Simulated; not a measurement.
**AlHO (singlet): PBE, r2SCAN, PBE0, B3LYP, r2SCAN0, BHLYP, wB97M-V, B2PLYP, RPA-PBE over displaced geometries, cc-pVTZ**

How well do these functionals follow the top wave-function level for AlHO (singlet) over displaced geometries?

The runs use an electronic-structure code, Gaussian basis; cc-pVTZ, all electrons in the functionals, frozen cores in the correlation of double hybrids and RPA.

Plan: PBE, r2SCAN, PBE0, B3LYP, r2SCAN0, BHLYP, wB97M-V, B2PLYP, RPA-PBE, at charge 0, singlet; displaced geometry v1; displaced geometry v2 (not every functional at every point).

10 further runs of the same task are left out: 3 for a known fault of the program, 2 that didn't finish, 5 set aside as unsound or not needed.

### 1 The geometry

The geometry is a PBE0/def2-TZVP stationary point (not a proven minimum).

3 atoms, charge 0, spin multiplicity 1.

Atoms are counted from 1 here; the program's logs count them from 0.

Bond lengths: Al1–O2 1.594 Å, Al1–H3 1.568 Å. Angles: O2–Al1–H3 180.0°.

Coordinates:

```tsv
atom	x (Å)	y (Å)	z (Å)
Al1	0.00000	0.00000	0.00847
O2	0.00000	0.00000	-1.58528
H3	0.00000	0.00000	1.57681
```

No dispersion term is added; wB97M-V holds VV10 nonlocal correlation. B3LYP takes the VWN-RPA correlation.

The geometry shown and the zero of energy belong to the point charge 0, singlet. The yardstick, RCCSD(T), and other wave-function levels (R restricted, U unrestricted, valence and pair active spaces) come from earlier runs.

### 2 PBE, charge 0, singlet

File in.yaml:

```yaml
crystal:
  periodic: [false, false, false]
  atoms:
    - {symbol: Al, position_ang: [0.000000, 0.000000, 0.008471]}
    - {symbol: O, position_ang: [0.000000, 0.000000, -1.585277]}
    - {symbol: H, position_ang: [0.000000, 0.000000, 1.576806]}
basis:
  gaussian: {orbitals: cc-pVTZ}
hamiltonian: {xc: {name: PBE}}
output: {orbitals: {seedname: orbitals}}
```

Command:

```
> dft run in.yaml --threads 1 --pin off --events-out ev --progress --plain --max-ram 2393MiB
```

What it wrote:

```text
Functional definition: PBE
  name "PBE"
  cite "Perdew, Burke & Ernzerhof, Phys. Rev. Lett. 77, 3865 (1996) doi:10.1103/PhysRevLett.77.3865"
  parent pbe
  parameter kappa = 0.804
  parameter beta = 0.06672455060314922
  exchange = pbe_x(kappa = kappa, mu = beta*pi^2/3)
  correlation = pbe_c(beta = beta)
500 factors; their error is unknown
mean field evaluation 1: about -8641.5779 eV, gradient 8.3e1 eV
mean field evaluation 2: about -8441.2888 eV, gradient 1.8e2 eV
mean field evaluation 4: about -8653.6594 eV, gradient 1.6e1 eV
mean field evaluation 8: about -8654.6873 eV, gradient 2.0e0 eV
mean field evaluation 16: about -8654.6814 eV, gradient 2.0e-4 eV
mean field -8654.68138460 eV, -318.0536745303 hartree, gradient 1.3e-5 eV, S^2 0.000000; 0 other end points of the search recorded, 0 dependent functions left out
reference -8654.68141925 eV, -318.0536758039 hartree; 11, 11 occupied and 67, 67 virtual orbitals, 500 factors
Total energy: -8654.68141925 eV, -318.0536758039 hartree
```

It took 0.57 s on 1 thread of Arm Neoverse V2, shared host.

### 3 PBE, displaced geometry v1

File in.yaml:

```yaml
crystal:
  periodic: [false, false, false]
  atoms:
    - {symbol: Al, position_ang: [-0.015433, -0.009008, 0.030111]}
    - {symbol: O, position_ang: [-0.016266, -0.025151, -1.574790]}
    - {symbol: H, position_ang: [0.031698, 0.034159, 1.544679]}
basis:
  gaussian: {orbitals: cc-pVTZ}
hamiltonian: {xc: {name: PBE}}
output: {orbitals: {seedname: orbitals}}
```

The command is unchanged.

What it wrote:

```text
Functional definition: PBE
  name "PBE"
  cite "Perdew, Burke & Ernzerhof, Phys. Rev. Lett. 77, 3865 (1996) doi:10.1103/PhysRevLett.77.3865"
  parent pbe
  parameter kappa = 0.804
  parameter beta = 0.06672455060314922
  exchange = pbe_x(kappa = kappa, mu = beta*pi^2/3)
  correlation = pbe_c(beta = beta)
500 factors; their error is unknown
mean field evaluation 1: about -8641.5645 eV, gradient 8.3e1 eV
mean field evaluation 2: about -8442.2107 eV, gradient 1.8e2 eV
mean field evaluation 4: about -8653.7395 eV, gradient 1.6e1 eV
mean field evaluation 8: about -8654.6651 eV, gradient 2.1e0 eV
mean field evaluation 16: about -8654.6607 eV, gradient 5.5e-5 eV
mean field -8654.66070872 eV, -318.0529147058 hartree, gradient 5.5e-5 eV, S^2 0.000000; 0 other end points of the search recorded, 0 dependent functions left out
reference -8654.66074346 eV, -318.0529159826 hartree; 11, 11 occupied and 67, 67 virtual orbitals, 500 factors
Total energy: -8654.66074346 eV, -318.0529159826 hartree
```

Wall time 0.54 s (1 thread of Arm Neoverse V2, shared host).

From charge 0, singlet: +20.7 meV.

### 4 PBE, displaced geometry v2

File in.yaml:

```yaml
crystal:
  periodic: [false, false, false]
  atoms:
    - {symbol: Al, position_ang: [0.084376, 0.005225, 0.003469]}
    - {symbol: O, position_ang: [-0.080498, 0.013599, -1.578686]}
    - {symbol: H, position_ang: [-0.003878, -0.018825, 1.575217]}
basis:
  gaussian: {orbitals: cc-pVTZ}
hamiltonian: {xc: {name: PBE}}
output: {orbitals: {seedname: orbitals}}
```

Launched as before.

What it wrote:

```text
Functional definition: PBE
  name "PBE"
  cite "Perdew, Burke & Ernzerhof, Phys. Rev. Lett. 77, 3865 (1996) doi:10.1103/PhysRevLett.77.3865"
  parent pbe
  parameter kappa = 0.804
  parameter beta = 0.06672455060314922
  exchange = pbe_x(kappa = kappa, mu = beta*pi^2/3)
  correlation = pbe_c(beta = beta)
500 factors; their error is unknown
mean field evaluation 1: about -8641.5354 eV, gradient 8.3e1 eV
mean field evaluation 2: about -8441.3993 eV, gradient 1.8e2 eV
mean field evaluation 4: about -8653.6149 eV, gradient 1.6e1 eV
mean field evaluation 8: about -8654.6670 eV, gradient 2.0e0 eV
mean field evaluation 16: about -8654.6612 eV, gradient 8.0e-5 eV
mean field -8654.66124295 eV, -318.0529343382 hartree, gradient 8.0e-5 eV, S^2 0.000000; 0 other end points of the search recorded, 0 dependent functions left out
reference -8654.66127767 eV, -318.0529356141 hartree; 11, 11 occupied and 67, 67 virtual orbitals, 500 factors
Total energy: -8654.66127767 eV, -318.0529356141 hartree
```

It took 0.54 s on 1 thread of Arm Neoverse V2, shared host.

From charge 0, singlet: +20.1 meV.

### 5 r2SCAN, charge 0, singlet

File in.yaml:

```yaml
crystal:
  periodic: [false, false, false]
  atoms:
    - {symbol: Al, position_ang: [0.000000, 0.000000, 0.008471]}
    - {symbol: O, position_ang: [0.000000, 0.000000, -1.585277]}
    - {symbol: H, position_ang: [0.000000, 0.000000, 1.576806]}
basis:
  gaussian: {orbitals: cc-pVTZ}
hamiltonian: {xc: {name: r2SCAN}}
output: {forces: true}
```

Same command.

What it wrote, cut to the lines that bear on the results:

```text
Functional definition: r2SCAN
  name "r2SCAN"
  cite "Furness, Kaplan, Ning, Perdew & Sun, J. Phys. Chem. Lett. 11, 8208 (2020) doi:10.1021/acs.jpclett.0c02405"
  cite "Furness, Kaplan, Ning, Perdew & Sun, J. Phys. Chem. Lett. 11, 9248 (2020) doi:10.1021/acs.jpclett.0c03077"
  parent r2scan
[...]
500 factors; their error is unknown
[...]
mean field -8658.71979981 eV, -318.2020835518 hartree, gradient 4.5e-5 eV, S^2 0.000000; 0 other end points of the search recorded, 0 dependent functions left out
[...]
reference -8658.71981095 eV, -318.2020839614 hartree; 11, 11 occupied and 67, 67 virtual orbitals, 500 factors
Total energy: -8658.71981095 eV, -318.2020839614 hartree
Atom 0 at     0.000000     0.000000     0.008471 Å, force    -0.000000     0.000000     0.565692 eV/Å
Atom 1 at     0.000000     0.000000    -1.585277 Å, force     0.000000    -0.000000    -0.594625 eV/Å
Atom 2 at     0.000000     0.000000     1.576806 Å, force     0.000000    -0.000000     0.028933 eV/Å
Dipole moment:     0.000000    -0.000000     0.917740 e Å
```

Wall time 1.5 s (1 thread of Arm Neoverse V2, shared host).

### 6 r2SCAN, displaced geometry v1

File in.yaml:

```yaml
crystal:
  periodic: [false, false, false]
  atoms:
    - {symbol: Al, position_ang: [-0.015433, -0.009008, 0.030111]}
    - {symbol: O, position_ang: [-0.016266, -0.025151, -1.574790]}
    - {symbol: H, position_ang: [0.031698, 0.034159, 1.544679]}
basis:
  gaussian: {orbitals: cc-pVTZ}
hamiltonian: {xc: {name: r2SCAN}}
output: {forces: true}
```

Launched as before.

What it wrote, cut to the lines that bear on the results:

```text
Functional definition: r2SCAN
  name "r2SCAN"
  cite "Furness, Kaplan, Ning, Perdew & Sun, J. Phys. Chem. Lett. 11, 8208 (2020) doi:10.1021/acs.jpclett.0c02405"
  cite "Furness, Kaplan, Ning, Perdew & Sun, J. Phys. Chem. Lett. 11, 9248 (2020) doi:10.1021/acs.jpclett.0c03077"
  parent r2scan
[...]
500 factors; their error is unknown
[...]
mean field -8658.70017744 eV, -318.2013624432 hartree, gradient 5.1e-5 eV, S^2 0.000000; 0 other end points of the search recorded, 0 dependent functions left out
[...]
reference -8658.70018858 eV, -318.2013628524 hartree; 11, 11 occupied and 67, 67 virtual orbitals, 500 factors
Total energy: -8658.70018858 eV, -318.2013628524 hartree
Atom 0 at    -0.015433    -0.009008     0.030111 Å, force     0.028729     0.009805    -0.770619 eV/Å
Atom 1 at    -0.016266    -0.025151    -1.574790 Å, force    -0.026978    -0.017139    -0.090196 eV/Å
Atom 2 at     0.031698     0.034159     1.544679 Å, force    -0.001751     0.007334     0.860814 eV/Å
Dipole moment:    -0.008323     0.004105     0.935963 e Å
```

It took 1.5 s on 1 thread of Arm Neoverse V2, shared host.

From charge 0, singlet: +19.6 meV.

### 7 r2SCAN, displaced geometry v2

File in.yaml:

```yaml
crystal:
  periodic: [false, false, false]
  atoms:
    - {symbol: Al, position_ang: [0.084376, 0.005225, 0.003469]}
    - {symbol: O, position_ang: [-0.080498, 0.013599, -1.578686]}
    - {symbol: H, position_ang: [-0.003878, -0.018825, 1.575217]}
basis:
  gaussian: {orbitals: cc-pVTZ}
hamiltonian: {xc: {name: r2SCAN}}
```

Same command.

What it wrote:

```text
Functional definition: r2SCAN
  name "r2SCAN"
  cite "Furness, Kaplan, Ning, Perdew & Sun, J. Phys. Chem. Lett. 11, 8208 (2020) doi:10.1021/acs.jpclett.0c02405"
  cite "Furness, Kaplan, Ning, Perdew & Sun, J. Phys. Chem. Lett. 11, 9248 (2020) doi:10.1021/acs.jpclett.0c03077"
  parent r2scan
  parameter k0 = 0.174
  parameter k1 = 0.065
  parameter a1 = 4.9479
  exchange = r2scan_x(k0 = k0, k1 = k1, a1 = a1)
  correlation = r2scan_c
500 factors; their error is unknown
mean field evaluation 1: about -8647.1019 eV, gradient 7.8e1 eV
mean field evaluation 2: about -8455.5297 eV, gradient 1.8e2 eV
mean field evaluation 4: about -8657.9435 eV, gradient 1.4e1 eV
mean field evaluation 8: about -8658.7117 eV, gradient 6.1e-1 eV
mean field evaluation 16: about -8658.6997 eV, gradient 2.3e-5 eV
mean field -8658.69969810 eV, -318.2013448278 hartree, gradient 2.3e-5 eV, S^2 0.000000; 0 other end points of the search recorded, 0 dependent functions left out
reference -8658.69970926 eV, -318.2013452379 hartree; 11, 11 occupied and 67, 67 virtual orbitals, 500 factors
Total energy: -8658.69970926 eV, -318.2013452379 hartree
```

Run time: 1.3 s. Hardware: 1 thread of Arm Neoverse V2, shared host.

From charge 0, singlet: +20.1 meV.

### 8 PBE0, charge 0, singlet

File in.yaml:

```yaml
crystal:
  periodic: [false, false, false]
  atoms:
    - {symbol: Al, position_ang: [0.000000, 0.000000, 0.008471]}
    - {symbol: O, position_ang: [0.000000, 0.000000, -1.585277]}
    - {symbol: H, position_ang: [0.000000, 0.000000, 1.576806]}
basis:
  gaussian: {orbitals: cc-pVTZ}
hamiltonian: {xc: {name: PBE0}}
output: {forces: true, orbitals: {seedname: orbitals}}
```

Same command.

What it wrote, cut to the lines that bear on the results:

```text
Functional definition: PBE0
  name "PBE0"
  cite "Adamo & Barone, J. Chem. Phys. 110, 6158 (1999) doi:10.1063/1.478522"
  cite "Perdew, Burke & Ernzerhof, Phys. Rev. Lett. 77, 3865 (1996) doi:10.1103/PhysRevLett.77.3865"
  parent pbe
[...]
512 factors; their error is unknown
[...]
mean field -8654.97210577 eV, -318.0643583361 hartree, gradient 2.2e-5 eV, S^2 0.000000; 0 other end points of the search recorded, 0 dependent functions left out
[...]
reference -8654.97213197 eV, -318.0643592989 hartree; 11, 11 occupied and 67, 67 virtual orbitals, 512 factors
Total energy: -8654.97213197 eV, -318.0643592989 hartree
Atom 0 at     0.000000     0.000000     0.008471 Å, force    -0.000000    -0.000000     0.279617 eV/Å
Atom 1 at     0.000000     0.000000    -1.585277 Å, force    -0.000000     0.000000    -0.292560 eV/Å
Atom 2 at     0.000000     0.000000     1.576806 Å, force     0.000000     0.000000     0.012943 eV/Å
Dipole moment:     0.000000    -0.000000     0.964104 e Å
```

It took 0.81 s on 1 thread of Arm Neoverse V2, shared host.

### 9 PBE0, displaced geometry v1

File in.yaml:

```yaml
crystal:
  periodic: [false, false, false]
  atoms:
    - {symbol: Al, position_ang: [-0.015433, -0.009008, 0.030111]}
    - {symbol: O, position_ang: [-0.016266, -0.025151, -1.574790]}
    - {symbol: H, position_ang: [0.031698, 0.034159, 1.544679]}
basis:
  gaussian: {orbitals: cc-pVTZ}
hamiltonian: {xc: {name: PBE0}}
output: {forces: true, orbitals: {seedname: orbitals}}
```

Launched as before.

What it wrote, cut to the lines that bear on the results:

```text
Functional definition: PBE0
  name "PBE0"
  cite "Adamo & Barone, J. Chem. Phys. 110, 6158 (1999) doi:10.1063/1.478522"
  cite "Perdew, Burke & Ernzerhof, Phys. Rev. Lett. 77, 3865 (1996) doi:10.1103/PhysRevLett.77.3865"
  parent pbe
[...]
512 factors; their error is unknown
[...]
mean field -8654.94972482 eV, -318.0635358513 hartree, gradient 2.0e-5 eV, S^2 0.000000; 0 other end points of the search recorded, 0 dependent functions left out
[...]
reference -8654.94975106 eV, -318.0635368157 hartree; 11, 11 occupied and 67, 67 virtual orbitals, 512 factors
Total energy: -8654.94975106 eV, -318.0635368157 hartree
Atom 0 at    -0.015433    -0.009008     0.030111 Å, force     0.032078     0.008989    -1.061435 eV/Å
Atom 1 at    -0.016266    -0.025151    -1.574790 Å, force    -0.028369    -0.015044     0.210836 eV/Å
Atom 2 at     0.031698     0.034159     1.544679 Å, force    -0.003708     0.006055     0.850599 eV/Å
Dipole moment:    -0.008865     0.004229     0.982190 e Å
```

It took 0.81 s on 1 thread of Arm Neoverse V2, shared host.

From charge 0, singlet: +22.4 meV.

### 10 PBE0, displaced geometry v2

File in.yaml:

```yaml
crystal:
  periodic: [false, false, false]
  atoms:
    - {symbol: Al, position_ang: [0.084376, 0.005225, 0.003469]}
    - {symbol: O, position_ang: [-0.080498, 0.013599, -1.578686]}
    - {symbol: H, position_ang: [-0.003878, -0.018825, 1.575217]}
basis:
  gaussian: {orbitals: cc-pVTZ}
hamiltonian: {xc: {name: PBE0}}
output: {orbitals: {seedname: orbitals}}
```

The command is unchanged.

What it wrote:

```text
Functional definition: PBE0
  name "PBE0"
  cite "Adamo & Barone, J. Chem. Phys. 110, 6158 (1999) doi:10.1063/1.478522"
  cite "Perdew, Burke & Ernzerhof, Phys. Rev. Lett. 77, 3865 (1996) doi:10.1103/PhysRevLett.77.3865"
  parent pbe
  parameter a = 0.25
  parameter kappa = 0.804
  parameter beta = 0.06672455060314922
  exchange = (1 - a)*pbe_x(kappa = kappa, mu = beta*pi^2/3) + a*exact_x
  correlation = pbe_c(beta = beta)
512 factors; their error is unknown
mean field evaluation 1: about -8644.6318 eV, gradient 7.3e1 eV
mean field evaluation 2: about -8475.3909 eV, gradient 1.8e2 eV
mean field evaluation 4: about -8654.8566 eV, gradient 4.5e0 eV
mean field evaluation 8: about -8654.9356 eV, gradient 2.3e-1 eV
mean field evaluation 16: about -8654.9518 eV, gradient 3.6e-5 eV
mean field -8654.95176762 eV, -318.0636109229 hartree, gradient 3.6e-5 eV, S^2 0.000000; 0 other end points of the search recorded, 0 dependent functions left out
reference -8654.95179394 eV, -318.0636118902 hartree; 11, 11 occupied and 67, 67 virtual orbitals, 512 factors
Total energy: -8654.95179394 eV, -318.0636118902 hartree
```

Wall time 0.6 s (1 thread of Arm Neoverse V2, shared host).

From charge 0, singlet: +20.3 meV.

### 11 B3LYP, charge 0, singlet

File in.yaml:

```yaml
crystal:
  periodic: [false, false, false]
  atoms:
    - {symbol: Al, position_ang: [0.000000, 0.000000, 0.008471]}
    - {symbol: O, position_ang: [0.000000, 0.000000, -1.585277]}
    - {symbol: H, position_ang: [0.000000, 0.000000, 1.576806]}
basis:
  gaussian: {orbitals: cc-pVTZ}
hamiltonian: {xc: {name: B3LYP}}
```

Same command.

What it wrote, cut to the lines that bear on the results:

```text
Functional definition: B3LYP
  name "B3LYP"
  cite "Stephens, Devlin, Chabalowski & Frisch, J. Phys. Chem. 98, 11623 (1994) doi:10.1021/j100096a001"
  cite "Becke, Phys. Rev. A 38, 3098 (1988) doi:10.1103/PhysRevA.38.3098"
  cite "Lee, Yang & Parr, Phys. Rev. B 37, 785 (1988) doi:10.1103/PhysRevB.37.785"
  cite "Vosko, Wilk & Nusair, Can. J. Phys. 58, 1200 (1980) doi:10.1139/p80-159"
[...]
512 factors; their error is unknown
[...]
mean field -8661.11592796 eV, -318.2901396371 hartree, gradient 1.6e-5 eV, S^2 0.000000; 0 other end points of the search recorded, 0 dependent functions left out
reference -8661.11612371 eV, -318.2901468310 hartree; 11, 11 occupied and 67, 67 virtual orbitals, 512 factors
Total energy: -8661.11612371 eV, -318.2901468310 hartree
```

It took 0.66 s on 1 thread of Arm Neoverse V2, shared host.

### 12 B3LYP, displaced geometry v1

File in.yaml:

```yaml
crystal:
  periodic: [false, false, false]
  atoms:
    - {symbol: Al, position_ang: [-0.015433, -0.009008, 0.030111]}
    - {symbol: O, position_ang: [-0.016266, -0.025151, -1.574790]}
    - {symbol: H, position_ang: [0.031698, 0.034159, 1.544679]}
basis:
  gaussian: {orbitals: cc-pVTZ}
hamiltonian: {xc: {name: B3LYP}}
```

The command is unchanged.

What it wrote, cut to the lines that bear on the results:

```text
Functional definition: B3LYP
  name "B3LYP"
  cite "Stephens, Devlin, Chabalowski & Frisch, J. Phys. Chem. 98, 11623 (1994) doi:10.1021/j100096a001"
  cite "Becke, Phys. Rev. A 38, 3098 (1988) doi:10.1103/PhysRevA.38.3098"
  cite "Lee, Yang & Parr, Phys. Rev. B 37, 785 (1988) doi:10.1103/PhysRevB.37.785"
  cite "Vosko, Wilk & Nusair, Can. J. Phys. 58, 1200 (1980) doi:10.1139/p80-159"
[...]
512 factors; their error is unknown
[...]
mean field -8661.10034390 eV, -318.2895669337 hartree, gradient 1.6e-5 eV, S^2 0.000000; 0 other end points of the search recorded, 0 dependent functions left out
reference -8661.10053972 eV, -318.2895741297 hartree; 11, 11 occupied and 67, 67 virtual orbitals, 512 factors
Total energy: -8661.10053972 eV, -318.2895741297 hartree
```

It took 0.66 s on 1 thread of Arm Neoverse V2, shared host.

From charge 0, singlet: +15.6 meV.

### 13 B3LYP, displaced geometry v2

File in.yaml:

```yaml
crystal:
  periodic: [false, false, false]
  atoms:
    - {symbol: Al, position_ang: [0.084376, 0.005225, 0.003469]}
    - {symbol: O, position_ang: [-0.080498, 0.013599, -1.578686]}
    - {symbol: H, position_ang: [-0.003878, -0.018825, 1.575217]}
basis:
  gaussian: {orbitals: cc-pVTZ}
hamiltonian: {xc: {name: B3LYP}}
```

Launched as before.

What it wrote, cut to the lines that bear on the results:

```text
Functional definition: B3LYP
  name "B3LYP"
  cite "Stephens, Devlin, Chabalowski & Frisch, J. Phys. Chem. 98, 11623 (1994) doi:10.1021/j100096a001"
  cite "Becke, Phys. Rev. A 38, 3098 (1988) doi:10.1103/PhysRevA.38.3098"
  cite "Lee, Yang & Parr, Phys. Rev. B 37, 785 (1988) doi:10.1103/PhysRevB.37.785"
  cite "Vosko, Wilk & Nusair, Can. J. Phys. 58, 1200 (1980) doi:10.1139/p80-159"
[...]
512 factors; their error is unknown
[...]
mean field -8661.09507428 eV, -318.2893732787 hartree, gradient 2.2e-5 eV, S^2 0.000000; 0 other end points of the search recorded, 0 dependent functions left out
reference -8661.09527053 eV, -318.2893804909 hartree; 11, 11 occupied and 67, 67 virtual orbitals, 512 factors
Total energy: -8661.09527053 eV, -318.2893804909 hartree
```

It took 0.66 s on 1 thread of Arm Neoverse V2, shared host.

From charge 0, singlet: +20.9 meV.

### 14 r2SCAN0, charge 0, singlet

File in.yaml:

```yaml
crystal:
  periodic: [false, false, false]
  atoms:
    - {symbol: Al, position_ang: [0.000000, 0.000000, 0.008471]}
    - {symbol: O, position_ang: [0.000000, 0.000000, -1.585277]}
    - {symbol: H, position_ang: [0.000000, 0.000000, 1.576806]}
basis:
  gaussian: {orbitals: cc-pVTZ}
hamiltonian: {xc: {name: r2SCAN0}}
```

Same command.

What it wrote, cut to the lines that bear on the results:

```text
Functional definition: r2SCAN0
  name "r2SCAN0"
  cite "Bursch, Neugebauer, Ehlert & Grimme, J. Chem. Phys. 156, 134105 (2022) doi:10.1063/5.0086040"
  cite "Furness, Kaplan, Ning, Perdew & Sun, J. Phys. Chem. Lett. 11, 8208 (2020) doi:10.1021/acs.jpclett.0c02405"
  cite "Furness, Kaplan, Ning, Perdew & Sun, J. Phys. Chem. Lett. 11, 9248 (2020) doi:10.1021/acs.jpclett.0c03077"
  parent r2scan
[...]
512 factors; their error is unknown
[...]
mean field -8658.04443839 eV, -318.1772644774 hartree, gradient 1.3e-5 eV, S^2 0.000000; 0 other end points of the search recorded, 0 dependent functions left out
reference -8658.04444741 eV, -318.1772648091 hartree; 11, 11 occupied and 67, 67 virtual orbitals, 512 factors
Total energy: -8658.04444741 eV, -318.1772648091 hartree
```

Wall time 1.4 s (1 thread of Arm Neoverse V2, shared host).

### 15 r2SCAN0, displaced geometry v2

File in.yaml:

```yaml
crystal:
  periodic: [false, false, false]
  atoms:
    - {symbol: Al, position_ang: [0.084376, 0.005225, 0.003469]}
    - {symbol: O, position_ang: [-0.080498, 0.013599, -1.578686]}
    - {symbol: H, position_ang: [-0.003878, -0.018825, 1.575217]}
basis:
  gaussian: {orbitals: cc-pVTZ}
hamiltonian: {xc: {name: r2SCAN0}}
```

Launched as before.

What it wrote, cut to the lines that bear on the results:

```text
Functional definition: r2SCAN0
  name "r2SCAN0"
  cite "Bursch, Neugebauer, Ehlert & Grimme, J. Chem. Phys. 156, 134105 (2022) doi:10.1063/5.0086040"
  cite "Furness, Kaplan, Ning, Perdew & Sun, J. Phys. Chem. Lett. 11, 8208 (2020) doi:10.1021/acs.jpclett.0c02405"
  cite "Furness, Kaplan, Ning, Perdew & Sun, J. Phys. Chem. Lett. 11, 9248 (2020) doi:10.1021/acs.jpclett.0c03077"
  parent r2scan
[...]
512 factors; their error is unknown
[...]
mean field -8658.02399571 eV, -318.1765132228 hartree, gradient 5.2e-5 eV, S^2 0.000000; 0 other end points of the search recorded, 0 dependent functions left out
reference -8658.02400475 eV, -318.1765135549 hartree; 11, 11 occupied and 67, 67 virtual orbitals, 512 factors
Total energy: -8658.02400475 eV, -318.1765135549 hartree
```

Wall time 1.4 s (1 thread of Arm Neoverse V2, shared host).

From charge 0, singlet: +20.4 meV.

(Continued in part 2 of 2.)
